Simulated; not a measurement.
# NH₂Cl (triplet): correlated methods under varied settings at distance Cl1–H2 along a hydrogen transfer = 1.466 Å

Aim: run NH₂Cl (triplet) at one geometry under a spread of methods and options, and see what each costs and gives.

The runs use an electronic-structure code, Gaussian basis; the settings change from run to run.

10 further runs of the same task are left out: 9 that didn't finish, 1 set aside as unsound or not needed.

## (1) The geometry

The geometry derives from fragments relaxed apart (PBE0/def2-TZVP) and kept rigid, so it is no stationary point. A hydrogen atom is moved between rigid fragments.

4 atoms, charge 0, spin multiplicity 3.

Atoms are counted from 1 here; the program's logs count them from 0.

Bond lengths: Cl1–H2 1.466 Å, N3–H4 1.040 Å.

As a file:

```xyz
4
ClH2N
Cl   -1.9203    0.2511    0.0000
H    -0.4543    0.2511    0.0000
N     1.0527    0.2511    0.0000
H     1.3218   -0.7532    0.0000
```

## (2) NEVPT2(4,3)/cc-pVDZ

The input, in.yaml:

```yaml
crystal:
  periodic: [false, false, false]
  atoms:
    - {symbol: Cl, position_ang: [-1.920270, 0.251057, 0.000000]}
    - {symbol: H, position_ang: [-0.454270, 0.251057, 0.000000]}
    - {symbol: N, position_ang: [1.052730, 0.251057, 0.000000]}
    - {symbol: H, position_ang: [1.321811, -0.753170, 0.000000]}
basis:
  gaussian: {orbitals: cc-pVDZ}
magnetization: {spin_polarized: false, initial_magnetization: 2}
correlation: {method: sc_nevpt2, electrons: valence, active_space: {window: {electrons: 4, orbitals: 3}, states: [{multiplicity: 3, weights: [1, 1, 0.5]}], root: 2}}
accuracy: high
scf: {lower_state_search: off}
output: {forces: true}
```

On the command line:

```bash
$ dft run in.yaml --threads 1 --pin off --events-out ev --progress --plain --max-ram 2393MiB
```

Log, shortened:

```text
Functional definition: HF
  name "HF"
  cite "Fock, Z. Phys. 61, 126 (1930) doi:10.1007/BF01340294"
  parent pbe
[...]
848 factors; integrals over basis functions are off by at most 3.9e-9 eV
[...]
mean field -14014.53211342 eV, -515.0245557770 hartree, gradient 1.7e-8 eV, S^2 2.000000; 0 other end points of the search recorded, 0 dependent functions left out
reference -14014.53211342 eV, -515.0245557770 hartree; 14, 12 occupied and 28, 30 virtual orbitals, 848 factors
state -14014.45137313 eV, -515.0215886262 hartree
state -14010.99444866 eV, -514.8945489951 hartree
state -14010.50366839 eV, -514.8765131529 hartree
state -14014.45137313 eV, -515.0215886262 hartree; corrected -14021.68456935 eV, -515.2874036845 hartree
state -14010.99444866 eV, -514.8945489951 hartree; corrected -14018.26929934 eV, -515.1618948266 hartree
state -14010.50366839 eV, -514.8765131529 hartree; corrected -14017.82806586 eV, -515.1456797953 hartree
[...]
Total energy: -14017.82806586 eV, -515.1456797953 hartree
Atom 0 at    -1.920270     0.251057     0.000000 Å, force     2.320239     0.030582    -0.000000 eV/Å
Atom 1 at    -0.454270     0.251057     0.000000 Å, force    -1.743976     0.169060     0.000000 eV/Å
Atom 2 at     1.052730     0.251057     0.000000 Å, force    -0.958235    -0.058824    -0.000000 eV/Å
Atom 3 at     1.321811    -0.753170     0.000000 Å, force     0.381972    -0.140818     0.000000 eV/Å
Dipole moment:     0.459360    -0.286377    -0.000000 e Å
Checks for a lower state left out: stability, starts, cluster_reference, orbital_swaps, neighbouring_geometries, increment
```

Run time: 1.6 s. Hardware: 1 thread of Arm Neoverse V2, shared host.


## (3) CASSCF(2,3)/cc-pVDZ

The input, in.yaml:

```yaml
crystal:
  periodic: [false, false, false]
  atoms:
    - {symbol: Cl, position_ang: [-1.920270, 0.251057, 0.000000]}
    - {symbol: H, position_ang: [-0.454270, 0.251057, 0.000000]}
    - {symbol: N, position_ang: [1.052730, 0.251057, 0.000000]}
    - {symbol: H, position_ang: [1.321811, -0.753170, 0.000000]}
basis:
  gaussian: {orbitals: cc-pVDZ, point_charges: [{charge: -0.50, position_ang: [5.941, 0.997, -0.815]}]}
magnetization: {spin_polarized: false, initial_magnetization: 2}
correlation: {active_space: {window: {electrons: 2, orbitals: 3}}}
```

The command is unchanged.

Log:

```text
Functional definition: HF
  name "HF"
  cite "Fock, Z. Phys. 61, 126 (1930) doi:10.1007/BF01340294"
  parent pbe
  exchange = exact_x
  correlation = 0
423 factors; integrals over basis functions are off by at most 1.4e-3 eV
mean field evaluation 1: about -14013.4820 eV, gradient 1.4e1 eV
mean field evaluation 2: about -14013.5004 eV, gradient 1.4e1 eV
mean field evaluation 4: about -14014.6242 eV, gradient 1.9e0 eV
mean field evaluation 8: about -14014.6566 eV, gradient 2.9e-1 eV
mean field -14014.65786503 eV, -515.0291770634 hartree, gradient 1.7e-6 eV, S^2 2.000000; 0 other end points of the search recorded, 0 dependent functions left out
reference -14014.65786503 eV, -515.0291770634 hartree; 14, 12 occupied and 28, 30 virtual orbitals, 423 factors
state -14014.65786503 eV, -515.0291770634 hartree
Total energy: -14014.65786503 eV, -515.0291770634 hartree
```

Run time: 0.87 s. Hardware: 1 thread of Arm Neoverse V2, shared host.

From the report: 9 determinants; active occupations 1.00, 1.00, 0.00. With so small a space the active step adds no correlation: the energy is the mean field's.

## (4) CCSD/STO-3G

in.yaml, as its differences from that of step 3:

```diff
@@ -8,4 +8,5 @@
 basis:
-  gaussian: {orbitals: cc-pVDZ, point_charges: [{charge: -0.50, position_ang: [5.941, 0.997, -0.815]}]}
+  gaussian: {orbitals: STO-3G, point_charges: [{charge: -0.50, position_ang: [5.879, 0.463, 0.285]}]}
 magnetization: {spin_polarized: false, initial_magnetization: 2}
-correlation: {active_space: {window: {electrons: 2, orbitals: 3}}}
+hamiltonian: {xc: {name: PBE}}
+correlation: {method: ccsd, electrons: outside_noble_gas}
```

Launched as before.

Log, shortened:

```text
Functional definition: PBE
  name "PBE"
  cite "Perdew, Burke & Ernzerhof, Phys. Rev. Lett. 77, 3865 (1996) doi:10.1103/PhysRevLett.77.3865"
  parent pbe
[...]
179 factors; integrals over basis functions are off by at most 2.6e-5 eV
[...]
mean field -13877.90028556 eV, -510.0034287156 hartree, gradient 1.7e-6 eV, S^2 2.000000; 4 other end points of the search recorded, 0 dependent functions left out
6 core orbitals not correlated: weight in the atoms' cores, before any rotation towards them, 1.000 or more for the frozen orbitals, at most 0.000 for the correlated occupied ones
reference -13860.71552861 eV, -509.3719005459 hartree; 8, 6 occupied and 2, 4 virtual orbitals, 179 factors
second order -1.05161597 eV of doubles, -0.31274580 eV of singles
cycle   1  -1.66524809 eV  change   -2.9e-1 eV  update   4.9e-2
[...]
cycle  10  -1.86318577 eV  change   -5.2e-6 eV  update   1.6e-5
Total energy: -13862.57871438 eV, -509.4403713602 hartree
```

It took 0.99 s on 1 thread of Arm Neoverse V2, shared host.

From the report: correlation -1.8632 eV; T1 0.027; largest double amplitude 0.08. The orbitals are Kohn-Sham ones, so correlation energy and T1 don't compare with those on Hartree-Fock orbitals.

## (5) The runs in one table

```csv
level,correlated,functions,energy (eV),time
"NEVPT2(4,3)/cc-pVDZ (excited root 2 of an average)",valence,42,-14017.8281,1.6 s
"CASSCF(2,3)/cc-pVDZ (beside a point charge)",,42,-14014.6579,0.87 s
"CCSD/STO-3G (beside a point charge, on PBE orbitals)",outside noble gas,16,-13862.5787,0.99 s
```

## (6) Outcome

| quantity | value |
| --- | --- |
| runs | 3 |
| quickest | CASSCF(2,3)/cc-pVDZ (beside a point charge), 0.87 s |
| slowest | NEVPT2(4,3)/cc-pVDZ (excited root 2 of an average), 1.6 s |

What this shows: Total energies in different bases, with other cores or another treatment of relativity can't be set against each other. The times lie within a factor of two.
